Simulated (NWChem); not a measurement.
**H2CO (formaldehyde): HF/6-31++G(d,p) (spherical functions)**

Wanted: a geometry optimisation of H2CO (formaldehyde). 

The calculation is run with NWChem 7.3.0.

2 further runs of the same task are left out: 2 set aside as unsound or not needed.

## Step 1: The molecule

H2CO has 4 atoms, charge 0, and is taken as a singlet. SMILES: `C=O`. The coordinates come from a PBE0-D4/def2-TZVP relaxation. The run starts from this shape.

Bond lengths: C1–O2 1.195 Å, C1–H3 1.109 Å, C1–H4 1.109 Å. Angles: O2–C1–H3 122.0°, O2–C1–H4 122.0°, H3–C1–H4 116.0°.

## Step 2: A geometry optimisation at HF/6-31++G(d,p) (spherical functions)

ch2o.nw reads:

```
start ch2o
memory stack 880 mb heap 220 mb global 1100 mb
charge 0

geometry units angstrom
C     -0.002800    -0.002200    -0.003300
O      0.692000     0.544400     0.801300
H     -0.544800     0.559700    -0.790500
H     -0.144300    -1.101900    -0.007500
end

basis spherical bse
* library 6-31++G**
end

scf
thresh 1e-08
maxiter 80
noprint "final vectors analysis"
end

driver
tight
maxiter 40
end

task scf optimize
task scf frequencies
```

On the command line:

```sh
$ nwchem ch2o.nw > ch2o.out
```

What values should one expect? Wanted: total energy at the end; dipole moment; lowest harmonic wavenumber; highest harmonic wavenumber; zero-point energy; ideal-gas entropy at 298.15 K.

Computed results:

At HF/6-31++G** (spherical functions):

| quantity | value |
| --- | --- |
| total energy at the end | -113.87438 Eh |
| dipole moment | 2.87 D |
| lowest harmonic wavenumber | 1337 cm⁻¹ |
| highest harmonic wavenumber | 3211 cm⁻¹ |
| zero-point energy | 76.0 kJ/mol |
| ideal-gas entropy at 298.15 K (symmetry number 2 as used) | 52.1 cal/(mol K) |

**Reading.** At the final geometry: Bond lengths: C1–O2 1.186 Å, C1–H3 1.092 Å, C1–H4 1.092 Å. Angles: O2–C1–H3 121.8°, O2–C1–H4 121.8°, H3–C1–H4 116.3°. All 6 modes are real, so the shape is a minimum at this level. The optimisation took 5 steps and changed the energy by -0.015 eV. Experiment gives 2.33 D for the dipole moment (NIST CCCBDB), so the computed value is 0.54 D (23 %) too high.

**Sources of the measured values.**

NIST CCCBDB quotes, for the gas: dipole moment 2.33 D.

Run time: the NWChem run behind this (4 atoms in its input) took 24 s of wall time on one thread of Intel Xeon Platinum 8259CL (Skylake/Cascade Lake). The host was shared with other jobs.
